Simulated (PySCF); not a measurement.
# CH₃Cl: electronic structure in real space

For CH₃Cl, the scripts below see where an electron leaves and enters, localise its valence orbitals and analyse its density (charges, bond critical points, surface potential).

Computed with PySCF 2.14.0. Level: levels as typed in each script, gas phase, geometry from GFN2-xTB.

## (1) The starting structure

5 atoms, charge 0, spin multiplicity 1.

Bond lengths: C1–Cl2 1.777 Å, C1–H3 1.085 Å, C1–H4 1.085 Å, C1–H5 1.085 Å. Angles: Cl2–C1–H3 108.3°, Cl2–C1–H4 108.3°, Cl2–C1–H5 108.3°, H3–C1–H4 110.7°, H3–C1–H5 110.7°, H4–C1–H5 110.7°.

Coordinates:

```mol
CH3Cl
  3D, bonds by distance, orders not assigned

  5  4  0  0  0  0  0  0  0  0999 V2000
   -1.1228    0.0000    0.0000 C   0  0
    0.6544    0.0000    0.0000 Cl  0  0
   -1.4628    0.6904   -0.7654 H   0  0
   -1.4629   -1.0081   -0.2152 H   0  0
   -1.4628    0.3177    0.9806 H   0  0
  1  2  8  0
  1  3  8  0
  1  4  8  0
  1  5  8  0
M  END
```

## (2) Removing and adding an electron (B3LYP/def2-tzvp)

Contents of input.py:

```python
import numpy as np
from pyscf import gto, scf, dft
from pyscf.scf import atom_ks, atom_hf
from scipy.linalg import block_diag

def solve(mol, dm0=None, hcore=None):
    mf = (dft.UKS if mol.spin else dft.RKS)(mol, xc='b3lyp')
    mf.grids.level = 3
    mf = mf.density_fit(auxbasis='def2-universal-jkfit')
    mf.conv_tol, mf.max_cycle = 1e-8, 80
    if hcore is not None:
        mf.get_hcore = lambda *args: hcore
    mf.kernel(dm0)
    if not mf.converged:
        mf = mf.newton().run(mf.mo_coeff, mf.mo_occ, max_cycle=30)
    assert mf.converged, 'SCF not converged'
    return mf

mol = gto.M(atom='''
C     -1.12281     0.00000     0.00000
Cl     0.65444     0.00000     0.00000
H     -1.46285     0.69041    -0.76544
H     -1.46286    -1.00809    -0.21519
H     -1.46285     0.31769     0.98063
''', basis='def2-tzvp', charge=0, spin=0, verbose=4)
mf = solve(mol)
out = dict(e0=mf.e_tot, dm0=mf.make_rdm1(), c=mf.mo_coeff, occ=mf.mo_occ, eps=mf.mo_energy)
for name, dq, spin in [('cation', 1, 1), ('anion', -1, 1)]:
    ion = mol.copy().set(charge=mol.charge + dq, spin=spin).build()
    mi = solve(ion)
    if spin and dq > 0 and mol.nao < 130:
        c, _, stable, _ = mi.stability(return_status=True)
        if not stable:
            mi = solve(ion, mi.make_rdm1(c, mi.mo_occ))
    print(name, 'vertical energy change / eV', (mi.e_tot - mf.e_tot) * 27.211386)
    out.update({'e_' + name: mi.e_tot, 'dm_' + name: mi.make_rdm1(), 's2_' + name: mi.spin_square()[0], 'eps_' + name: mi.mo_energy, 'occ_' + name: mi.mo_occ})
# spherically averaged free atoms, for the promolecule
atm = atom_ks.get_atm_nrks(mol, xc='b3lyp')
pro = block_diag(*[(atm[a[0]][2] * atm[a[0]][3]) @ atm[a[0]][2].T for a in mol._atom])
np.savez('result.npz', pro=pro, **out)
```

Run with:

```console
$ OMP_NUM_THREADS=1 python input.py
```

## (4) Localised orbitals (HF/def2-svpd)

Contents of input.py:

```python
import numpy as np
from pyscf import gto, scf, dft, lo
from pyscf.data.elements import chemcore

def solve(mol, dm0=None, hcore=None):
    mf = scf.UHF(mol) if mol.spin else scf.RHF(mol)
    mf = mf.density_fit(auxbasis='def2-universal-jkfit')
    mf.conv_tol, mf.max_cycle = 1e-8, 80
    if hcore is not None:
        mf.get_hcore = lambda *args: hcore
    mf.kernel(dm0)
    if not mf.converged:
        mf = mf.newton().run(mf.mo_coeff, mf.mo_occ, max_cycle=30)
    assert mf.converged, 'SCF not converged'
    return mf

mol = gto.M(atom='''
C     -1.12281     0.00000     0.00000
Cl     0.65444     0.00000     0.00000
H     -1.46285     0.69041    -0.76544
H     -1.46286    -1.00809    -0.21519
H     -1.46285     0.31769     0.98063
''', basis='def2-svpd', charge=0, spin=0, verbose=4)
mf = solve(mol)
occ_all = mf.mo_coeff[:, mf.mo_occ > 0]
occ = occ_all[:, chemcore(mol):]
loc = lo.ibo.ibo(mol, occ, iaos=lo.iao.iao(mol, occ_all))
fock, s = mf.get_fock(), mf.get_ovlp()
ortho = lo.orth_ao(mol, 'meta_lowdin')
ortho = lo.vec_lowdin(lo.iao.iao(mol, occ_all), s)
labels = lo.iao.reference_mol(mol).ao_labels(fmt=None)
vir = lo.vvo.livvo(mol, occ_all, mf.mo_coeff[:, mf.mo_occ == 0])
both = np.hstack([loc, vir])
p = (ortho.T @ s @ both) ** 2
pop = np.array([p[[l[0] == a for l in labels]].sum(0) for a in range(mol.natm)])
spd = np.array([[p[[l[0] == a and l[2][-1] == k for l in labels]].sum(0) for k in 'spd'] for a in range(mol.natm)])
eps = np.einsum('pi,pq,qi->i', both, fock, both)
for i in np.argsort(eps):
    top = np.argsort(-pop[:, i])[:3]
    print('%3d %s %9.4f Eh ' % (i + 1, 'occ' if i < loc.shape[1] else 'vir', eps[i]), '  '.join('%s%d %.3f' % (mol.atom_symbol(a), a + 1, pop[a, i]) for a in top))
np.savez('result.npz', c=both, nocc=loc.shape[1], pop=pop, spd=spd, eps=eps, e=mf.e_tot)
```

## (6) Density, bond paths and surface potential (wB97X/6-31g*)

Contents of input.py:

```python
import numpy as np
from pyscf import gto, scf, dft
from pyscf.scf import atom_ks, atom_hf
from scipy.linalg import block_diag

def solve(mol, dm0=None, hcore=None):
    mf = (dft.UKS if mol.spin else dft.RKS)(mol, xc='wb97x')
    mf.grids.level = 3
    mf = mf.density_fit(auxbasis='def2-universal-jkfit')
    mf.conv_tol, mf.max_cycle = 1e-8, 80
    if hcore is not None:
        mf.get_hcore = lambda *args: hcore
    mf.kernel(dm0)
    if not mf.converged:
        mf = mf.newton().run(mf.mo_coeff, mf.mo_occ, max_cycle=30)
    assert mf.converged, 'SCF not converged'
    return mf

mol = gto.M(atom='''
C     -1.12281     0.00000     0.00000
Cl     0.65444     0.00000     0.00000
H     -1.46285     0.69041    -0.76544
H     -1.46286    -1.00809    -0.21519
H     -1.46285     0.31769     0.98063
''', basis='6-31g*', charge=0, spin=0, verbose=4)
mf = solve(mol)
mf.analyze()
# spherically averaged free atoms, for the promolecule
atm = atom_ks.get_atm_nrks(mol, xc='wb97x')
pro = block_diag(*[(atm[a[0]][2] * atm[a[0]][3]) @ atm[a[0]][2].T for a in mol._atom])
np.savez('result.npz', e=mf.e_tot, c=mf.mo_coeff, occ=mf.mo_occ, eps=mf.mo_energy, pro=pro, dip=mf.dip_moment(verbose=0), s2=mf.spin_square()[0])
```

(Steps that only read results are left out.)

Q: Predict the outcome of this session. Wanted: vertical electron affinity; dipole moment; HOMO, LUMO.

As calculated:

```
                                               quantity            value
           vertical electron affinity (B3LYP/def2-tzvp)         -2.57 eV
localised occupied orbitals above −45 eV (HF/def2-svpd)                7
                           dipole moment (wB97X/6-31g*)           2.09 D
                              HOMO, LUMO (wB97X/6-31g*)  -10.85, 3.57 eV
```

**Reading.** At wB97X/6-31g*: The highest Hirshfeld charge is on H3, H4 and H5 (+0.06 e), the lowest on Cl2 (−0.12 e). Against the measured dipole moment of CH3Cl, 1.87 D (NIST CCCBDB Release 22 (SRD 101), experimental dipoles), the calculated 2.09 D is off by +0.22 D. The geometry is from GFN2-xTB, and vibration is left out. All values hold at the given geometry, in the gas phase.

**Sources of the measured values.**

From NIST CCCBDB Release 22 (SRD 101), experimental dipoles, for the gas of CH3Cl: dipole moment 1.87 D.

Timing: 3 timed runs behind this (inputs of 5 atoms) took 0.86 to 65 s of wall time each, on one thread of Arm Neoverse V2. The hosts were shared, so the times are rough.
